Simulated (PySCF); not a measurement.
**BPH₆: NMR shifts at several levels of theory, part 1 of 2**

How much do the NMR shifts of BPH₆ (`[BH3-][PH3+]`) depend on the level of theory, and what does each level cost?

Computed with PySCF 2.14.0, with density-fitted response routines of our own, on a single molecule in the gas phase. Atoms are numbered from 0 throughout.

**Experimental background.**

O. Kühl, Phosphorus-31 NMR Spectroscopy, Springer 2008, chapter 6 (publisher's sample) reports: ³¹P shift of P1 against 85 % H3PO4 (phase not stated) -113 ppm.

How close the calculation comes is told below.

## Step 1: Starting geometry

8 atoms, charge 0, multiplicity 1; geometry from: GFN2-xTB. The atoms were then displaced at random by about 0.01 Å, so the start is not that level's minimum.

Bonds of the start (Å): B0–P1 1.88, B0–H2 1.21, B0–H3 1.20, B0–H4 1.17, P1–H5 1.39, P1–H6 1.39, P1–H7 1.41.

## Step 2: Relaxing the molecule at PBE0-D3(BJ)/def2-SVP

Job settings and geometry (Å):

```
{"job": {"xc": "PBE0", "basis": "def2-SVP", "d3": "d3bj", "grid": 1, "shake": 0.01, "kind": "geom"}, "charge": 0, "multiplicity": 1}
B     -1.081580    -0.083870    -0.015020
P      0.795480     0.039610     0.006200
H     -1.482190     0.802140     0.710270
H     -1.365790     0.130960    -1.161160
H     -1.354580    -1.163450     0.357300
H      1.496970    -0.123100     1.190590
H      1.578110    -0.829380    -0.749370
H      1.468720     1.207940    -0.391280
```

Launch:

```console
$ OMP_NUM_THREADS=1 python probes_run.py task.json out
```

One launch serves the whole session: the jobs run in the order shown.

What it wrote:

```text
step   0  E = -369.47947590  max force = 0.020063
step   1  E = -369.48313365  max force = 0.005170
step   2  E = -369.48324326  max force = 0.000932
step   3  E = -369.48326076  max force = 0.000405
step   4  E = -369.48326940  max force = 0.000669
step   5  E = -369.48327414  max force = 0.000388
optimisation converged
```

Wall time 4.7 s (1 thread of Arm Neoverse V2, shared host); peak memory 0.29 GiB.

Step by step:

```csv
step,energy from step 0 (eV),largest force component (eV/Å)
0,0.0000,1.0317
1,-0.0995,0.2659
2,-0.1025,0.0479
3,-0.1030,0.0208
4,-0.1032,0.0344
5,-0.1034,0.0200
```

Distances of close pairs at the start and the end, largest changes first:

```
 bond  before (Å)  after (Å)  change (Å)
B0–H4       1.174      1.220      +0.046
B0–P1       1.881      1.923      +0.042
P1–H5       1.386      1.417      +0.031
P1–H6       1.392      1.417      +0.025
B0–H3       1.200      1.221      +0.021
P1–H7       1.406      1.417      +0.011
B0–H2       1.213      1.221      +0.008
```

The end geometry stands in the next job.

```
                         at the end point                   value
  point group (found at 0.08 Å tolerance)                     C3v
rotational constants (GHz, main isotopes)  56.305, 10.655, 10.654
                        dipole moment (D)                    4.32
```

## Step 3: NMR shieldings: WP04/pcSseg-2

Job settings and geometry (Å):

```
{"job": {"kind": "nmr", "xc": "WP04", "basis": "pcSseg-2", "pop": false}, "charge": 0, "multiplicity": 1}
B     -1.195443    -0.101648    -0.020916
P      0.723746     0.005210     0.038538
H     -1.556893     0.785911     0.735050
H     -1.456149     0.098245    -1.196694
H     -1.436715    -1.232514     0.367821
H      1.365917    -0.176808     1.288487
H      1.467384    -0.911636    -0.745165
H      1.335944     1.216393    -0.368544
```

Level: GIAO WP04/pcSseg-2 NMR shielding, non-relativistic, gas phase.

What it wrote:

```text
coarse grid: 6432 points
cycle   1  E = -374.3902875854  dE = -1.507e-01  |g| = 4.119e-01  |ddm| = 1.713e+00
cycle   2  E = -374.3707983639  dE =  1.949e-02  |g| = 4.540e-01  |ddm| = 1.037e+00
cycle   3  E = -374.4531659634  dE = -8.237e-02  |g| = 3.289e-02  |ddm| = 6.158e-01
cycle   4  E = -374.4533792343  dE = -2.133e-04  |g| = 9.623e-03  |ddm| = 3.066e-02
cycle   5  E = -374.4533944798  dE = -1.525e-05  |g| = 1.530e-03  |ddm| = 8.936e-03
cycle   6  E = -374.4533950125  dE = -5.327e-07  |g| = 5.395e-04  |ddm| = 1.799e-03
final grid: 55368 points
cycle   7  E = -374.4640600945  dE = -4.810e-05  |g| = 2.206e-03  |ddm| = 3.100e-02
cycle   8  E = -374.4640603058  dE = -2.114e-07  |g| = 1.784e-03  |ddm| = 2.892e-03
cycle   9  E = -374.4640612659  dE = -9.600e-07  |g| = 3.502e-04  |ddm| = 1.952e-03
cycle  10  E = -374.4640613100  dE = -4.411e-08  |g| = 6.814e-05  |ddm| = 5.120e-04
cycle  11  E = -374.4640613119  dE = -1.958e-09  |g| = 8.733e-06  |ddm| = 1.050e-04
cycle  12  E = -374.4640613119  dE = -8.072e-12  |g| = 1.966e-06  |ddm| = 6.390e-06
converged SCF energy = -374.4640613119

GIAO shielding tensors (ppm)
atom      isotropic    diamagn.    paramagn.     s11        s22        s33       span
  0 B      138.935     186.922     -47.986    138.741    138.880    139.185      0.444
  1 P      389.050     969.136    -580.086    349.847    350.007    467.296    117.449
  2 H       30.768      29.259       1.509     28.071     29.612     34.620      6.549
  3 H       30.767      29.263       1.504     28.068     29.612     34.621      6.552
  4 H       30.774      29.229       1.545     28.080     29.618     34.624      6.544
  5 H       27.643      29.625      -1.982     24.632     24.745     33.552      8.920
  6 H       27.643      29.634      -1.991     24.638     24.745     33.547      8.910
  7 H       27.645      29.693      -2.048     24.643     24.748     33.544      8.902
```

It took 5.9 s on 1 thread of Arm Neoverse V2, shared host; peak memory 0.64 GiB.

Shifts follow as δ = σ(reference) − σ, with reference shieldings (ppm) from runs at the same level and on the same kind of geometry: ¹H TMS 31.61, ³¹P H3PO4 287.8, ¹¹B BF3·OEt2 94.2. The references are single molecules in the gas phase, so shifts against H2O, NH3, PH3, H3PO4 or CFCl3 are not on the usual liquid scales and can be off by tens of ppm. Atoms listed in one row are averaged.

```
     atoms                           environment  σ (ppm)  δ (ppm)  measured
H5, H6, H7  hydrogen on a phosphorus bonded to B    27.64     3.97         –
H2, H3, H4       hydrogen on a boron bonded to P    30.77     0.84         –
        B0                boron bonded to P, 3 H    138.9    -44.7         –
        P1           phosphorus bonded to B, 3 H    389.1   -101.3    -113.0
```

Sources of the measured values: O. Kühl, Phosphorus-31 NMR Spectroscopy, Springer 2008, chapter 6 (publisher's sample), against 85 % H3PO4.

## Step 4: Shielding tensors: B97-2/pcSseg-2

Settings changed since step 3:

```diff
@@ -1,2 +1,2 @@
-{"job": {"kind": "nmr", "xc": "WP04", "basis": "pcSseg-2", "pop": false}, "charge": 0, "multiplicity": 1}
+{"job": {"kind": "nmr", "xc": "B97-2", "basis": "pcSseg-2", "pop": false}, "charge": 0, "multiplicity": 1}
 B     -1.195443    -0.101648    -0.020916
```

With the program's defaults for keys left out, this is: GIAO B97-2/pcSseg-2 NMR shielding, non-relativistic, gas phase.

What it wrote:

```text
coarse grid: 6432 points
cycle   1  E = -369.7726949875  dE = -1.207e-01  |g| = 3.515e-01  |ddm| = 1.714e+00
cycle   2  E = -369.7662933485  dE =  6.402e-03  |g| = 3.701e-01  |ddm| = 8.919e-01
cycle   3  E = -369.8192706768  dE = -5.298e-02  |g| = 1.720e-02  |ddm| = 4.968e-01
cycle   4  E = -369.8193368984  dE = -6.622e-05  |g| = 4.659e-03  |ddm| = 1.507e-02
cycle   5  E = -369.8193422220  dE = -5.324e-06  |g| = 7.646e-04  |ddm| = 4.336e-03
final grid: 55368 points
cycle   6  E = -369.8262446071  dE = -4.122e-05  |g| = 3.154e-03  |ddm| = 2.463e-02
cycle   7  E = -369.8262447928  dE = -1.857e-07  |g| = 2.662e-03  |ddm| = 4.965e-03
cycle   8  E = -369.8262470865  dE = -2.294e-06  |g| = 3.761e-04  |ddm| = 3.005e-03
cycle   9  E = -369.8262471284  dE = -4.187e-08  |g| = 4.315e-05  |ddm| = 4.752e-04
cycle  10  E = -369.8262471289  dE = -5.385e-10  |g| = 2.427e-05  |ddm| = 6.792e-05
converged SCF energy = -369.8262471289

GIAO shielding tensors (ppm)
atom      isotropic    diamagn.    paramagn.     s11        s22        s33       span
  0 B      150.336     187.435     -37.098    149.114    150.881    151.013      1.899
  1 P      436.608     966.632    -530.024    400.808    400.969    508.048    107.240
  2 H       30.330      28.537       1.793     27.295     29.058     34.637      7.342
  3 H       30.329      28.539       1.790     27.292     29.059     34.637      7.345
  4 H       30.337      28.527       1.811     27.305     29.064     34.643      7.337
  5 H       27.122      29.006      -1.883     23.946     23.959     33.461      9.515
  6 H       27.122      29.014      -1.892     23.954     23.956     33.456      9.502
  7 H       27.124      29.062      -1.939     23.953     23.966     33.452      9.499
```

Run time: 5.4 s. Hardware: 1 thread of Arm Neoverse V2, shared host; peak memory 0.64 GiB.

Key values: δ B0 -50.2, P1 -133.4, H5 4.24, H2 1.03 ppm (means over like atoms).

## Step 5: NMR shieldings: BHandHLYP/pcSseg-2

Settings changed since step 4:

```diff
@@ -1,2 +1,2 @@
-{"job": {"kind": "nmr", "xc": "B97-2", "basis": "pcSseg-2", "pop": false}, "charge": 0, "multiplicity": 1}
+{"job": {"kind": "nmr", "xc": "BHandHLYP", "basis": "pcSseg-2", "pop": false}, "charge": 0, "multiplicity": 1}
 B     -1.195443    -0.101648    -0.020916
```

With the program's defaults for keys left out, this is: GIAO BHandHLYP/pcSseg-2 NMR shielding, non-relativistic, gas phase.

What it wrote:

```text
coarse grid: 6432 points
cycle   1  E = -369.7461171213  dE = -1.153e-01  |g| = 3.093e-01  |ddm| = 1.667e+00
cycle   2  E = -369.7680675154  dE = -2.195e-02  |g| = 2.044e-01  |ddm| = 6.011e-01
cycle   3  E = -369.7824033765  dE = -1.434e-02  |g| = 2.106e-02  |ddm| = 2.515e-01
cycle   4  E = -369.7825591248  dE = -1.557e-04  |g| = 4.050e-03  |ddm| = 2.822e-02
cycle   5  E = -369.7825646857  dE = -5.561e-06  |g| = 1.441e-03  |ddm| = 5.531e-03
final grid: 55368 points
cycle   6  E = -369.7877773906  dE = -1.042e-05  |g| = 1.461e-03  |ddm| = 1.542e-02
cycle   7  E = -369.7877776356  dE = -2.450e-07  |g| = 8.577e-04  |ddm| = 2.143e-03
cycle   8  E = -369.7877777917  dE = -1.561e-07  |g| = 7.049e-05  |ddm| = 6.962e-04
cycle   9  E = -369.7877777933  dE = -1.569e-09  |g| = 1.578e-05  |ddm| = 1.213e-04
cycle  10  E = -369.7877777934  dE = -8.572e-11  |g| = 3.800e-06  |ddm| = 1.794e-05
converged SCF energy = -369.7877777934

GIAO shielding tensors (ppm)
atom      isotropic    diamagn.    paramagn.     s11        s22        s33       span
  0 B      150.275     184.737     -34.463    149.724    150.486    150.615      0.890
  1 P      429.144     964.854    -535.710    392.093    392.237    503.102    111.009
  2 H       30.452      28.434       2.018     27.428     29.160     34.768      7.340
  3 H       30.451      28.435       2.017     27.426     29.161     34.768      7.342
  4 H       30.459      28.434       2.025     27.437     29.164     34.774      7.337
  5 H       27.340      28.977      -1.637     24.109     24.235     33.676      9.567
  6 H       27.339      28.984      -1.644     24.108     24.239     33.671      9.562
  7 H       27.341      29.027      -1.686     24.111     24.244     33.667      9.556
```

Wall time 5.5 s (1 thread of Arm Neoverse V2, shared host); peak memory 0.64 GiB.

Key values: δ B0 -46.7, P1 -125.6, H5 4.11, H2 0.99 ppm (means over like atoms).

## Step 6: Nuclear shieldings: CAM-B3LYP/pcSseg-2

Settings changed since step 5:

```diff
@@ -1,2 +1,2 @@
-{"job": {"kind": "nmr", "xc": "BHandHLYP", "basis": "pcSseg-2", "pop": false}, "charge": 0, "multiplicity": 1}
+{"job": {"kind": "nmr", "xc": "CAM-B3LYP", "basis": "pcSseg-2", "pop": false}, "charge": 0, "multiplicity": 1}
 B     -1.195443    -0.101648    -0.020916
```

With the program's defaults for keys left out, this is: GIAO CAM-B3LYP/pcSseg-2 NMR shielding, non-relativistic, gas phase.

What it wrote:

```text
coarse grid: 6432 points
cycle   1  E = -369.7517573074  dE = -1.111e-01  |g| = 3.159e-01  |ddm| = 1.673e+00
cycle   2  E = -369.7723984969  dE = -2.064e-02  |g| = 2.220e-01  |ddm| = 5.949e-01
cycle   3  E = -369.7882466919  dE = -1.585e-02  |g| = 1.813e-02  |ddm| = 2.442e-01
cycle   4  E = -369.7883637465  dE = -1.171e-04  |g| = 3.793e-03  |ddm| = 2.661e-02
cycle   5  E = -369.7883694678  dE = -5.721e-06  |g| = 1.261e-03  |ddm| = 5.971e-03
final grid: 55368 points
cycle   6  E = -369.7955967408  dE = -1.654e-05  |g| = 1.587e-03  |ddm| = 1.667e-02
cycle   7  E = -369.7955969985  dE = -2.578e-07  |g| = 9.112e-04  |ddm| = 2.265e-03
cycle   8  E = -369.7955971513  dE = -1.528e-07  |g| = 1.042e-04  |ddm| = 6.977e-04
cycle   9  E = -369.7955971541  dE = -2.814e-09  |g| = 1.405e-05  |ddm| = 1.701e-04
cycle  10  E = -369.7955971542  dE = -8.606e-11  |g| = 6.255e-06  |ddm| = 2.528e-05
converged SCF energy = -369.7955971542

GIAO shielding tensors (ppm)
atom      isotropic    diamagn.    paramagn.     s11        s22        s33       span
  0 B      149.117     184.692     -35.575    148.949    149.137    149.265      0.316
  1 P      422.270     965.591    -543.320    385.282    385.433    496.095    110.814
  2 H       30.306      28.235       2.071     27.269     29.048     34.603      7.334
  3 H       30.306      28.236       2.070     27.266     29.049     34.603      7.337
  4 H       30.313      28.239       2.074     27.278     29.053     34.608      7.330
  5 H       27.179      28.810      -1.631     23.971     24.084     33.483      9.512
  6 H       27.179      28.817      -1.638     23.971     24.088     33.477      9.507
  7 H       27.180      28.855      -1.675     23.973     24.094     33.474      9.500
```

It took 7.3 s on 1 thread of Arm Neoverse V2, shared host; peak memory 0.73 GiB.

This run: δ B0 -51.2, P1 -138.6, H5 4.16, H2 1.03 ppm (means over like atoms).

## Step 7: Shielding tensors: wB97X-D/pcSseg-2

Settings changed since step 6:

```diff
@@ -1,2 +1,2 @@
-{"job": {"kind": "nmr", "xc": "CAM-B3LYP", "basis": "pcSseg-2", "pop": false}, "charge": 0, "multiplicity": 1}
+{"job": {"kind": "nmr", "xc": "wB97X-D", "basis": "pcSseg-2", "pop": false}, "charge": 0, "multiplicity": 1}
 B     -1.195443    -0.101648    -0.020916
```

Method: GIAO wB97X-D/pcSseg-2 NMR shielding, non-relativistic, gas phase.

What it wrote:

```text
coarse grid: 6432 points
cycle   1  E = -369.7613173376  dE = -1.057e-01  |g| = 2.986e-01  |ddm| = 1.682e+00
cycle   2  E = -369.7863350072  dE = -2.502e-02  |g| = 1.722e-01  |ddm| = 5.052e-01
cycle   3  E = -369.7952061962  dE = -8.871e-03  |g| = 1.949e-02  |ddm| = 1.755e-01
cycle   4  E = -369.7953543374  dE = -1.481e-04  |g| = 3.950e-03  |ddm| = 3.130e-02
cycle   5  E = -369.7953630426  dE = -8.705e-06  |g| = 8.122e-04  |ddm| = 9.276e-03
final grid: 55368 points
cycle   6  E = -369.8048796205  dE = -7.537e-05  |g| = 2.865e-03  |ddm| = 3.471e-02
cycle   7  E = -369.8048816796  dE = -2.059e-06  |g| = 1.096e-03  |ddm| = 4.673e-03
cycle   8  E = -369.8048820737  dE = -3.941e-07  |g| = 3.691e-04  |ddm| = 1.470e-03
cycle   9  E = -369.8048821257  dE = -5.196e-08  |g| = 6.435e-05  |ddm| = 4.820e-04
cycle  10  E = -369.8048821284  dE = -2.767e-09  |g| = 1.830e-05  |ddm| = 1.749e-04
cycle  11  E = -369.8048821287  dE = -2.989e-10  |g| = 4.578e-06  |ddm| = 7.440e-05
converged SCF energy = -369.8048821287

GIAO shielding tensors (ppm)
atom      isotropic    diamagn.    paramagn.     s11        s22        s33       span
  0 B      151.422     186.921     -35.499    150.798    151.668    151.800      1.001
  1 P      433.183     966.254    -533.072    397.928    398.076    503.545    105.617
  2 H       30.330      28.412       1.917     27.217     29.034     34.737      7.521
  3 H       30.329      28.415       1.915     27.214     29.036     34.738      7.524
  4 H       30.336      28.406       1.930     27.226     29.039     34.743      7.517
  5 H       27.183      28.932      -1.749     23.940     24.026     33.583      9.643
  6 H       27.184      28.942      -1.759     23.941     24.032     33.578      9.638
  7 H       27.185      28.988      -1.803     23.944     24.037     33.575      9.631
```

Run time: 7.2 s. Hardware: 1 thread of Arm Neoverse V2, shared host; peak memory 0.72 GiB.

In short: δ B0 -51.5, P1 -140.1, H5 4.17, H2 1.02 ppm (means over like atoms).

## Step 8: Shielding tensors: LC-wPBE/pcSseg-2

Settings changed since step 7:

```diff
@@ -1,2 +1,2 @@
-{"job": {"kind": "nmr", "xc": "wB97X-D", "basis": "pcSseg-2", "pop": false}, "charge": 0, "multiplicity": 1}
+{"job": {"kind": "nmr", "xc": "LC-wPBE", "basis": "pcSseg-2", "pop": false}, "charge": 0, "multiplicity": 1}
 B     -1.195443    -0.101648    -0.020916
```

Method: GIAO LC-wPBE/pcSseg-2 NMR shielding, non-relativistic, gas phase.

What it wrote:

```text
coarse grid: 6432 points
cycle   1  E = -369.6489389161  dE = -9.336e-02  |g| = 3.062e-01  |ddm| = 1.676e+00
cycle   2  E = -369.6780425904  dE = -2.910e-02  |g| = 1.500e-01  |ddm| = 4.360e-01
cycle   3  E = -369.6836138897  dE = -5.571e-03  |g| = 2.517e-02  |ddm| = 1.346e-01
cycle   4  E = -369.6838745160  dE = -2.606e-04  |g| = 5.613e-03  |ddm| = 3.826e-02
cycle   5  E = -369.6838919933  dE = -1.748e-05  |g| = 1.180e-03  |ddm| = 1.146e-02
cycle   6  E = -369.6838931306  dE = -1.137e-06  |g| = 2.831e-04  |ddm| = 4.213e-03
final grid: 55368 points
cycle   7  E = -369.6951997526  dE = -5.354e-05  |g| = 5.475e-03  |ddm| = 2.458e-02
cycle   8  E = -369.6952019181  dE = -2.166e-06  |g| = 2.760e-03  |ddm| = 3.407e-03
cycle   9  E = -369.6952026026  dE = -6.845e-07  |g| = 1.211e-04  |ddm| = 1.433e-03
cycle  10  E = -369.6952026137  dE = -1.107e-08  |g| = 3.942e-05  |ddm| = 3.338e-04
cycle  11  E = -369.6952026147  dE = -1.005e-09  |g| = 1.040e-05  |ddm| = 1.128e-04
cycle  12  E = -369.6952026148  dE = -9.186e-11  |g| = 1.437e-06  |ddm| = 4.084e-05
converged SCF energy = -369.6952026148

GIAO shielding tensors (ppm)
atom      isotropic    diamagn.    paramagn.     s11        s22        s33       span
  0 B      153.987     186.040     -32.053    153.382    154.223    154.355      0.973
  1 P      441.391     965.757    -524.366    407.387    407.562    509.224    101.837
  2 H       30.354      28.352       2.002     27.123     28.986     34.953      7.830
  3 H       30.354      28.353       2.001     27.121     28.988     34.953      7.832
  4 H       30.361      28.351       2.009     27.133     28.990     34.960      7.827
  5 H       27.198      28.742      -1.544     23.843     24.007     33.743      9.900
  6 H       27.197      28.748      -1.551     23.842     24.012     33.738      9.896
  7 H       27.198      28.789      -1.591     23.844     24.016     33.735      9.891
```

Wall time 9.9 s (1 thread of Arm Neoverse V2, shared host); peak memory 0.69 GiB.

This run: δ B0 -55.0, P1 -149.5, H5 4.12, H2 0.96 ppm (means over like atoms).

## Step 9: Shielding tensors: PBE0/STO-3G

Settings changed since step 8:

```diff
@@ -1,2 +1,2 @@
-{"job": {"kind": "nmr", "xc": "LC-wPBE", "basis": "pcSseg-2", "pop": false}, "charge": 0, "multiplicity": 1}
+{"job": {"kind": "nmr", "xc": "PBE0", "basis": "STO-3G", "pop": true}, "charge": 0, "multiplicity": 1}
 B     -1.195443    -0.101648    -0.020916
```

With the program's defaults for keys left out, this is: GIAO PBE0/STO-3G NMR shielding, non-relativistic, gas phase.

What it wrote:

```text
coarse grid: 6432 points
cycle   1  E = -365.4251525229  dE = -3.126e-01  |g| = 2.497e-01  |ddm| = 2.797e+00
cycle   2  E = -365.4459298874  dE = -2.078e-02  |g| = 1.433e-01  |ddm| = 7.667e-01
cycle   3  E = -365.4538918708  dE = -7.962e-03  |g| = 1.157e-02  |ddm| = 2.626e-01
cycle   4  E = -365.4539494524  dE = -5.758e-05  |g| = 9.358e-04  |ddm| = 2.327e-02
cycle   5  E = -365.4539499838  dE = -5.314e-07  |g| = 4.465e-05  |ddm| = 2.445e-03
final grid: 55368 points
cycle   6  E = -365.4441023720  dE = -4.898e-06  |g| = 2.909e-03  |ddm| = 1.232e-02
cycle   7  E = -365.4441041022  dE = -1.730e-06  |g| = 1.962e-03  |ddm| = 7.826e-03
cycle   8  E = -365.4441055176  dE = -1.415e-06  |g| = 7.714e-06  |ddm| = 3.155e-03
cycle   9  E = -365.4441055177  dE = -2.854e-11  |g| = 3.302e-06  |ddm| = 2.111e-05
converged SCF energy = -365.4441055177

GIAO shielding tensors (ppm)
atom      isotropic    diamagn.    paramagn.     s11        s22        s33       span
  0 B      161.894     194.854     -32.960    157.682    157.837    170.163     12.481
  1 P      700.607     954.538    -253.931    686.684    686.934    728.204     41.520
  2 H       32.258      31.391       0.866     28.243     30.928     37.602      9.358
  3 H       32.256      31.402       0.853     28.233     30.928     37.606      9.374
  4 H       32.265      31.338       0.927     28.261     30.934     37.601      9.340
  5 H       30.300      30.319      -0.019     25.964     26.440     38.496     12.532
  6 H       30.299      30.327      -0.028     25.967     26.435     38.495     12.527
  7 H       30.299      30.382      -0.083     25.970     26.433     38.493     12.522
```

It took 0.82 s on 1 thread of Arm Neoverse V2, shared host; peak memory 0.42 GiB.

Key values: δ B0 -33.1, P1 4.0, H5 2.31, H2 0.35 ppm (means over like atoms).

## Step 10: Shielding tensors: PBE0/6-31G

Settings changed since step 9:

```diff
@@ -1,2 +1,2 @@
-{"job": {"kind": "nmr", "xc": "PBE0", "basis": "STO-3G", "pop": true}, "charge": 0, "multiplicity": 1}
+{"job": {"kind": "nmr", "xc": "PBE0", "basis": "6-31G", "pop": true}, "charge": 0, "multiplicity": 1}
 B     -1.195443    -0.101648    -0.020916
```

Level: GIAO PBE0/6-31G NMR shielding, non-relativistic, gas phase.

What it wrote:

```text
coarse grid: 6432 points
cycle   1  E = -369.5048520024  dE = -6.179e-02  |g| = 3.374e-01  |ddm| = 2.142e+00
cycle   2  E = -369.5144695267  dE = -9.618e-03  |g| = 3.030e-01  |ddm| = 1.209e+00
cycle   3  E = -369.5527053380  dE = -3.824e-02  |g| = 1.015e-02  |ddm| = 5.788e-01
cycle   4  E = -369.5527427471  dE = -3.741e-05  |g| = 3.757e-03  |ddm| = 2.396e-02
cycle   5  E = -369.5527482196  dE = -5.473e-06  |g| = 8.980e-04  |ddm| = 7.428e-03
final grid: 55368 points
cycle   6  E = -369.5316208743  dE = -4.634e-06  |g| = 3.481e-03  |ddm| = 1.228e-02
cycle   7  E = -369.5316217325  dE = -8.582e-07  |g| = 3.133e-03  |ddm| = 9.021e-03
cycle   8  E = -369.5316252811  dE = -3.549e-06  |g| = 9.732e-05  |ddm| = 4.380e-03
cycle   9  E = -369.5316252849  dE = -3.721e-09  |g| = 2.437e-05  |ddm| = 2.361e-04
cycle  10  E = -369.5316252851  dE = -2.125e-10  |g| = 5.131e-06  |ddm| = 4.238e-05
converged SCF energy = -369.5316252851

GIAO shielding tensors (ppm)
atom      isotropic    diamagn.    paramagn.     s11        s22        s33       span
  0 B      159.686     190.451     -30.765    158.288    158.424    162.345      4.057
  1 P      548.406     968.014    -419.608    527.463    527.605    590.151     62.688
  2 H       30.946      28.416       2.530     26.795     29.837     36.207      9.412
  3 H       30.945      28.417       2.527     26.788     29.835     36.210      9.422
  4 H       30.955      28.426       2.529     26.808     29.846     36.209      9.401
  5 H       29.212      29.352      -0.140     24.977     25.932     36.726     11.749
  6 H       29.211      29.357      -0.146     24.982     25.931     36.722     11.740
  7 H       29.213      29.376      -0.163     24.988     25.934     36.718     11.731
```

It took 1.5 s on 1 thread of Arm Neoverse V2, shared host; peak memory 0.42 GiB.

In short: δ B0 -46.5, P1 -184.1, H5 3.40, H2 1.66 ppm (means over like atoms).

(Continued in part 2 of 2.)
